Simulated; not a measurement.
A calculation on 1T (CdI2-type) ZrS₂ returned lattice constant a 3.635 Å, lattice parameter c 5.720 Å.

For reference: lattice constant a 3.662 Å (measured, temperature not stated, no zero-point or thermal correction; as tabulated in Björkman (2014), arXiv:1406.2436); lattice parameter c 5.805 Å (measured, temperature not stated, zero-point anharmonic expansion removed (computed with revB86b-DF2); no thermal correction; as tabulated in Björkman (2014), arXiv:1406.2436).

Which level of theory produced these numbers?
A. PBE0
B. PBE-D3(BJ)
C. r²SCAN+rVV10
D. r²SCAN-D4

B, PBE-D3(BJ)

The others give: r²SCAN+rVV10 3.674 Å, 5.860 Å; PBE0 3.677 Å, 6.575 Å; r²SCAN-D4 3.680 Å, 5.933 Å.

Unless a cell is named, each level is at its own relaxed cell (PBE-D3(BJ) 21.81, PBE0 25.67, r²SCAN-D4 23.20, r²SCAN+rVV10 22.84 Å³/atom).

Caveats: the cell comes from a level without a dispersion term, which matters for the spacing of layers, chains or molecules (PBE0). The program's density-functional and Hartree–Fock values are scalar-relativistic unless marked +SOC, with PAW data made under PBE.
